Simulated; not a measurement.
System: spinel ZnGa2O4. Method: PBE0 (plane waves, PAW).

Run with plane-wave cutoff 460 eV, 6×6×6 k mesh, Fermi–Dirac smearing 0.01 eV, scalar-relativistic PAW data made under PBE.

Computed at the level's own relaxed cell.

Task: Estimate the equilibrium lattice constant a, band gap and smallest direct gap on the k points sampled that the calculation returns.

Result: 
- equilibrium lattice constant a: 8.334 Å
- band gap: 5.10 eV (indirect)
- smallest direct gap on the k points sampled: 5.30 eV

Measured, for comparison: lattice constant a 8.336 Å (temperature not stated, no zero-point or thermal correction; as tabulated in Errandonea et al. (2009), arXiv:1005.0264). Computed (rounded) less measured: lattice constant a 0.0 %.

Spin–orbit coupling is not included.

Computing time: roughly 50 core-minutes.
